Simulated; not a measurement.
With DFT-PBE with PAW potentials, FeAs2 in the orthorhombic phase (Pnnm; Fe on 2a, As on 4g) relaxes to a = 5.303 Å, b = 5.989 Å, c = 2.887 Å. Fe has 6 nearest neighbours from 2.36 Å (octahedral). Against the elements it lies at -0.26 eV/atom, with no fitted shifts.

The Kohn–Sham gap is 0.27 eV (indirect). The electron mass is 0.86, 1.6, 5.0 mₑ (principal values). The magnetic state found is non-magnetic (starting moments vanished).

An equation-of-state fit gives a bulk modulus of 139 GPa.

Measured, for comparison: gap (eV) 0.22 [transport: resistivity; temperature not stated; as given in A. Pishtshev, P. Rubin, Physical review. B. (2016), arXiv:1603.02958] against 0.27 (no spin–orbit coupling). The calculation is for a static lattice.

The workflow started from an entry of the Crystallography Open Database (COD). Whether it is the stable phase at ambient conditions was not checked. Symmetry was held in the PBE relaxation; whether a distortion lowers the energy is not shown. The workflow began spin-polarised and lost its moments. The references are the lowest solids computed at this level, not always the standard phases. Scalar-relativistic: spin–orbit coupling is off unless named, which matters more the heavier the elements.

Potentials: the later of the program's two PAW sets.
